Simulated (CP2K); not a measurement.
**OCS (carbonyl sulfide): B3LYP/6-31G(d) (spherical functions)**

What is the vertical singlet–triplet gap of OCS (carbonyl sulfide) at B3LYP/6-31G* (spherical functions)? 

The results are computed with CP2K 2026.2.

12 further runs of the same task are left out: 10 that didn't finish, 2 set aside as unsound or not needed.

**Measured values to compare with.**

From NIST CCCBDB, for the gas: dipole moment 0.71 D.

How close the calculation comes is told below.

## 1. The structure to begin with

OCS: 3 atoms, total charge 0, spin state singlet. As SMILES, `O=C=S`. The shape is that of a PBE0-D4/def2-TZVP optimisation.

Bond lengths: O1–C2 1.152 Å, C2–S3 1.558 Å. Angles: O1–C2–S3 180.0°.

## 2. The energy at B3LYP/6-31G(d) (spherical functions)

The input, molecule.xyz:

```xyz
3

O      0.921990     0.684410     0.582150
C      0.096740     0.071800     0.061080
S     -1.018720    -0.756210    -0.643230
```

The input, gas.inp:

```
&GLOBAL
  PROJECT gas
  RUN_TYPE ENERGY
  PRINT_LEVEL MEDIUM
&END GLOBAL
&FORCE_EVAL
  METHOD QS
  &DFT
    BASIS_SET_FILE_NAME ./6_31gs.basis
    POTENTIAL_FILE_NAME POTENTIAL
    CHARGE 0
    MULTIPLICITY 1
    &QS
      METHOD GAPW
      EPS_DEFAULT 1.0E-10
    &END QS
    &MGRID
      CUTOFF 280
      REL_CUTOFF 50
      NGRIDS 4
    &END MGRID
    &POISSON
      PERIODIC NONE
      POISSON_SOLVER MULTIPOLE
    &END POISSON
    &SCF
      SCF_GUESS ATOMIC
      EPS_SCF 1.0E-06
      MAX_SCF 50
      &OT ON
        MINIMIZER DIIS
        PRECONDITIONER FULL_ALL
      &END OT
      &OUTER_SCF
        EPS_SCF 1.0E-06
        MAX_SCF 5
      &END OUTER_SCF
    &END SCF
    &XC
      &XC_FUNCTIONAL
        &HYB_GGA_XC_B3LYP
        &END HYB_GGA_XC_B3LYP
      &END XC_FUNCTIONAL
      &HF
        FRACTION 0.2
        &SCREENING
          EPS_SCHWARZ 1.0E-10
          SCREEN_ON_INITIAL_P F
        &END SCREENING
        &INTERACTION_POTENTIAL
          POTENTIAL_TYPE COULOMB
        &END INTERACTION_POTENTIAL
        &MEMORY
          MAX_MEMORY 1050
        &END MEMORY
      &END HF
    &END XC
    &PRINT
      &MOMENTS
        PERIODIC F
        REFERENCE COM
        MAX_MOMENT 1
      &END MOMENTS
      &MO_CUBES
        NLUMO 3
        NHOMO -1
        WRITE_CUBE F
      &END MO_CUBES
      &LOWDIN ON
      &END LOWDIN
      &HIRSHFELD OFF
      &END HIRSHFELD
      &MO_MOLDEN ON
        NDIGITS 8
        NLUMO 3
      &END MO_MOLDEN
    &END PRINT
  &END DFT
  &SUBSYS
    &CELL
      ABC [angstrom] 8.9 8.4 8.2
      PERIODIC NONE
    &END CELL
    &TOPOLOGY
      COORD_FILE_NAME molecule.xyz
      COORD_FILE_FORMAT XYZ
      &CENTER_COORDINATES
      &END CENTER_COORDINATES
    &END TOPOLOGY
    &KIND O
      BASIS_SET 6-31Gs
      POTENTIAL ALL
      LEBEDEV_GRID 194
      RADIAL_GRID 100
    &END KIND
    &KIND C
      BASIS_SET 6-31Gs
      POTENTIAL ALL
      LEBEDEV_GRID 194
      RADIAL_GRID 100
    &END KIND
    &KIND S
      BASIS_SET 6-31Gs
      POTENTIAL ALL
      LEBEDEV_GRID 194
      RADIAL_GRID 100
    &END KIND
  &END SUBSYS
&END FORCE_EVAL
```

Run with:

```
$ OMP_NUM_THREADS=1 cp2k.psmp gas.inp > gas.out
```

Standard output, shortened:

```text
CP2K| version string:                                       CP2K version 2026.2
[...]
 GLOBAL| Method name                                                        CP2K
[...]
 GLOBAL| Run type                                                         ENERGY
[...]
 DFT| Spin restricted Kohn-Sham (RKS) calculation                            RKS
 DFT| Multiplicity                                                             1
[...]
 DFT| Charge                                                                   0
[...]
 FUNCTIONAL| HYB_GGA_XC_B3LYP:
[...]
 QS| Method:                                                                GAPW
[...]
 QS| Density cutoff [a.u.]:                                                140.0
[...]
 QS| Relative density cutoff [a.u.]:                                        25.0
[...]
                             - Atoms:                                          3
[...]
                             - Spherical basis functions:                     46
[...]
 Number of electrons:                                                         30
[...]
     1 OT DIIS     0.15E+00    2.3     0.54556465      -494.1917626788 -4.94E+02
[...]
    41 OT DIIS     0.15E+00    0.7     0.00000089      -511.5301171908 -4.77E-10
  *** SCF run converged in    41 steps ***
[...]
  Overlap energy of the core charge distribution:               0.00001016364311
  Self energy of the core charge distribution:               -273.96635897575982
  Core Hamiltonian energy:                                   -242.21548754757805
  Hartree energy:                                              46.73809849130580
  Exchange-correlation energy:                                 -6.66891336436064
  Hartree-Fock Exchange energy:                                -7.67760517372913
[...]
                     Mulliken Population Analysis
 #  Atom  Element  Kind  Atomic population                           Net charge
       1     O        1          8.250022                             -0.250022
       2     C        2          5.715161                              0.284839
       3     S        3         16.034817                             -0.034817
 # Total charge                             30.000000                 -0.000000
[...]
  Dipole moment [Debye]
    X= -0.2632211E+00 Y= -0.1939709E+00 Z= -0.1645022E+00  Total=      0.3660206
[...]
 HOMO - LUMO gap [eV] :    7.522618
 ENERGY| Total FORCE_EVAL ( QS ) energy [hartree]           -511.530117190762326
[...]
```

Wall time 33 s (1 thread of Arm Neoverse V2, shared host); peak memory 0.42 GiB.

## 3. The triplet

The input, mol.inp:

```
&GLOBAL
    PROJECT mol
    RUN_TYPE ENERGY
    PRINT_LEVEL MEDIUM
&END GLOBAL

&FORCE_EVAL
    METHOD QUICKSTEP
    &DFT
        BASIS_SET_FILE_NAME ./6_31gs.basis
        POTENTIAL_FILE_NAME POTENTIAL
        MULTIPLICITY 3
        SPIN_POLARIZED T
        &QS
            METHOD GAPW
            EPS_DEFAULT 1.0E-10
        &END QS
        &MGRID
            CUTOFF 280
            REL_CUTOFF 50
            NGRIDS 4
        &END MGRID
        &POISSON
            PERIODIC NONE
            POISSON_SOLVER MULTIPOLE
        &END POISSON
        &SCF
            SCF_GUESS ATOMIC
            EPS_SCF 1.0E-06
            MAX_SCF 40
            &OT
                MINIMIZER DIIS
                PRECONDITIONER FULL_ALL
            &END OT
            &OUTER_SCF
                EPS_SCF 1.0E-06
                MAX_SCF 8
            &END OUTER_SCF
        &END SCF
        &XC
            &XC_FUNCTIONAL
                &HYB_GGA_XC_B3LYP
                &END HYB_GGA_XC_B3LYP
            &END XC_FUNCTIONAL
            &HF
                FRACTION 0.2
                &SCREENING
                    EPS_SCHWARZ 1.0E-10
                &END SCREENING
                &MEMORY
                    MAX_MEMORY 1050
                &END MEMORY
            &END HF
        &END XC
        &PRINT
            &MOMENTS
                PERIODIC F
                REFERENCE COM
                MAX_MOMENT 1
            &END MOMENTS
            &MO_CUBES
                NLUMO 1
                NHOMO -1
                WRITE_CUBE F
            &END MO_CUBES
            &LOWDIN ON
            &END LOWDIN
            &HIRSHFELD OFF
            &END HIRSHFELD
        &END PRINT
    &END DFT
    &SUBSYS
        &CELL
            ABC 8.9 8.4 8.2
            PERIODIC NONE
        &END CELL
        &COORD
            O      0.921990     0.684410     0.582150
            C      0.096740     0.071800     0.061080
            S     -1.018720    -0.756210    -0.643230
        &END COORD
        &TOPOLOGY
            &CENTER_COORDINATES
            &END CENTER_COORDINATES
        &END TOPOLOGY
        &KIND O
            BASIS_SET 6-31Gs
            POTENTIAL ALL
            LEBEDEV_GRID 194
            RADIAL_GRID 100
        &END KIND
        &KIND C
            BASIS_SET 6-31Gs
            POTENTIAL ALL
            LEBEDEV_GRID 194
            RADIAL_GRID 100
        &END KIND
        &KIND S
            BASIS_SET 6-31Gs
            POTENTIAL ALL
            LEBEDEV_GRID 194
            RADIAL_GRID 100
        &END KIND
    &END SUBSYS
&END FORCE_EVAL
```

Run with:

```
$ OMP_NUM_THREADS=1 cp2k.psmp mol.inp > mol.out
```

Standard output, shortened:

```text
CP2K| version string:                                       CP2K version 2026.2
[...]
 GLOBAL| Method name                                                        CP2K
[...]
 GLOBAL| Run type                                                         ENERGY
[...]
 DFT| Spin unrestricted (spin-polarized) Kohn-Sham calculation               UKS
 DFT| Multiplicity                                                             3
[...]
 DFT| Charge                                                                   0
[...]
 FUNCTIONAL| HYB_GGA_XC_B3LYP:
[...]
 QS| Method:                                                                GAPW
[...]
 QS| Density cutoff [a.u.]:                                                140.0
[...]
 QS| Relative density cutoff [a.u.]:                                        25.0
[...]
                             - Atoms:                                          3
[...]
                             - Spherical basis functions:                     46
[...]
 Number of electrons:                                                         16
[...]
     1 OT DIIS     0.15E+00    2.8     0.35165546      -479.2200355632 -4.79E+02
[...]
    24 OT DIIS     0.15E+00    1.3     0.00000074      -511.3379172113 -9.82E-10
  *** SCF run converged in    24 steps ***
[...]
  Overlap energy of the core charge distribution:               0.00001016364311
  Self energy of the core charge distribution:               -273.96635897575982
  Core Hamiltonian energy:                                   -241.83995169816660
  Hartree energy:                                              46.59687411481356
  Exchange-correlation energy:                                 -6.70797113262776
  Hartree-Fock Exchange energy:                                -7.69393445903888
[...]
                     Mulliken Population Analysis
 #  Atom  Element  Kind  Atomic population (alpha,beta) Net charge  Spin moment
       1     O        1         4.344973     3.870459    -0.215432     0.474514
       2     C        2         3.289896     2.684316     0.025789     0.605580
       3     S        3         8.365131     7.445225     0.189643     0.919906
 # Total charge and spin       16.000000    14.000000    -0.000000     2.000000
[...]
  Dipole moment [Debye]
    X= -0.1106392E+01 Y= -0.8214350E+00 Z= -0.6977939E+00  Total=      1.5445952
[...]
 HOMO - LUMO gap [eV] :    2.387597
 ENERGY| Total FORCE_EVAL ( QS ) energy [hartree]           -511.337917211304273
[...]
```

Wall time 83 s (1 thread of Arm Neoverse V2, shared host); peak memory 0.51 GiB.

## 4. What came out

At B3LYP/6-31G* (spherical functions):

| quantity | value |
| --- | --- |
| singlet: total energy | -511.53012 Eh |
| singlet: dipole moment | 0.37 D |
| singlet: HOMO energy | -8.24 eV |
| singlet: LUMO energy | -0.72 eV |
| singlet: HOMO–LUMO gap | 7.52 eV |
| triplet: total energy | -511.33792 Eh |
| triplet: dipole moment | 1.54 D |
| triplet: HOMO energy (highest over α and β) | -2.94 eV |
| triplet: ⟨S²⟩ | 2.005 |
| vertical energy of the triplet above the singlet | 5.230 eV |

What this shows: At this shape the triplet lies 5.23 eV (505 kJ/mol) above the singlet. At B3LYP/6-31G*: Experiment gives 0.71 D for the dipole moment (NIST CCCBDB), so the computed value is 0.34 D (48 %) too low.
